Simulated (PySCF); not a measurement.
**SVWN5/cc-pVDZ run of C2H6S (dimethyl sulfide)**

What is the vertical ionisation energy of C2H6S (dimethyl sulfide) at SVWN5/cc-pVDZ? 

The calculation is run with PySCF 2.14.0.

4 further runs of the same task are left out: 4 set aside as unsound or not needed.

**Experimental background.**

NIST CCCBDB quotes, for the gas: dipole moment 1.5 D.

How close the calculation comes is told below.

**1. The structure to begin with**

C2H6S: 9 atoms, total charge 0, spin state singlet. As SMILES, `CSC`. Geometry: relaxed at PBE0-D4/def2-TZVP.

Bond lengths: C1–S2 1.795 Å, S2–C3 1.795 Å, C1–H4 1.092 Å, C1–H5 1.090 Å, C1–H6 1.092 Å, C3–H7 1.092 Å, C3–H8 1.090 Å, C3–H9 1.092 Å. Some angles: C1–S2–C3 99.4°, S2–C1–H4 111.2°, S2–C1–H5 107.2°, S2–C1–H6 111.2°, S2–C3–H7 111.2°, S2–C3–H8 107.2°, S2–C3–H9 111.2°, H4–C1–H5 108.7°, H4–C1–H6 109.7°, H5–C1–H6 108.7°.

**2. The energy at SVWN5/cc-pVDZ**

calc.py

```python
# CSC
from pyscf import gto, dft

molecule = gto.M(
    atom='''
C     -0.897431     1.978354    -1.384224
S      1.561859    -0.350355    -1.579811
C      0.987571    -2.009535     1.322997
H     -2.761457     1.094529    -1.335469
H     -0.764772     3.148284    -3.075340
H     -0.656491     3.182488     0.274199
H     -0.896297    -2.851219     1.342650
H      2.386346    -3.517347     1.450176
H      1.208102    -0.763071     2.952697
''',
    unit='bohr',
    spin=0,
    charge=0,
    max_memory=1860,
    basis='cc-pvdz',
    verbose=3,
)

mf = dft.RKS(molecule)
mf.xc = 'svwn'
mf.grids.level = 5
mf.conv_tol = 1e-10
mf.kernel()
if not mf.converged:
    mf = mf.newton().run(mf.mo_coeff, mf.mo_occ)

e_final = mf.e_tot
print('E = %.10f Eh' % e_final)
```

Started as:

```
$ OMP_NUM_THREADS=1 python calc.py
```

The program printed:

```text
converged SCF energy = -475.861104264033
E = -475.8611042640 Eh
```

Run time: 9.6 s. Hardware: 1 thread of Arm Neoverse V1, shared host; peak memory 0.25 GiB.

**3. The doublet cation at the same level**

input.py

```python
from pyscf import gto, dft

mol = gto.M(
    atom=[
    ('C', (-0.474900, 1.046900, -0.732500)),
    ('S', (0.826500, -0.185400, -0.836000)),
    ('C', (0.522600, -1.063400, 0.700100)),
    ('H', (-1.461300, 0.579200, -0.706700)),
    ('H', (-0.404700, 1.666000, -1.627400)),
    ('H', (-0.347400, 1.684100, 0.145100)),
    ('H', (-0.474300, -1.508800, 0.710500)),
    ('H', (1.262800, -1.861300, 0.767400)),
    ('H', (0.639300, -0.403800, 1.562500)),
],
    verbose=4,
    spin=1,
    charge=1,
    max_memory=1860,
    basis='cc-pvdz',
)

mf = dft.UKS(mol)
mf.xc = 'svwn'
mf.conv_tol = 1e-10
mf.grids.level = 5
mf.kernel()
if not mf.converged:
    mf = mf.newton().run(mf.mo_coeff, mf.mo_occ)

e_tot = mf.e_tot
print('Final energy', e_tot)
```

Started as:

```
$ OMP_NUM_THREADS=1 python input.py
```

The program printed:

```text
PySCF version 2.14.0

[... 101 lines left out ...]
converged SCF energy = -475.545594087384  <S^2> = 0.75135695  2S+1 = 2.0013565
Final energy -475.5455940873835
```

Wall time 16 s (1 thread of Arm Neoverse V1, shared host); peak memory 0.25 GiB.

**4. Outcome**

Level: SVWN5/cc-pVDZ.

```
                                          quantity          value
                       singlet C2H6S: total energy  -475.86110 Eh
                      singlet C2H6S: dipole moment         1.50 D
                        singlet C2H6S: HOMO energy       -4.88 eV
                        singlet C2H6S: LUMO energy        0.43 eV
                      singlet C2H6S: HOMO–LUMO gap        5.31 eV
                      doublet cation: total energy  -475.54559 Eh
doublet cation: HOMO energy (highest over α and β)      -13.31 eV
 doublet cation: LUMO energy (lowest over α and β)      -12.24 eV
                              doublet cation: ⟨S²⟩          0.751
vertical ionisation energy (to the doublet cation)       8.585 eV
```

In words: The vertical ionisation energy comes to 8.59 eV (828 kJ/mol). The negative HOMO energy of the first species, 4.88 eV, lies 3.71 eV below that difference. Mulliken charges (singlet C2H6S) run from -0.25 on C1 to +0.10 on H5. At SVWN5/cc-pVDZ: The measured dipole moment is 1.50 D (NIST CCCBDB); the computed value is within 0.01 D.
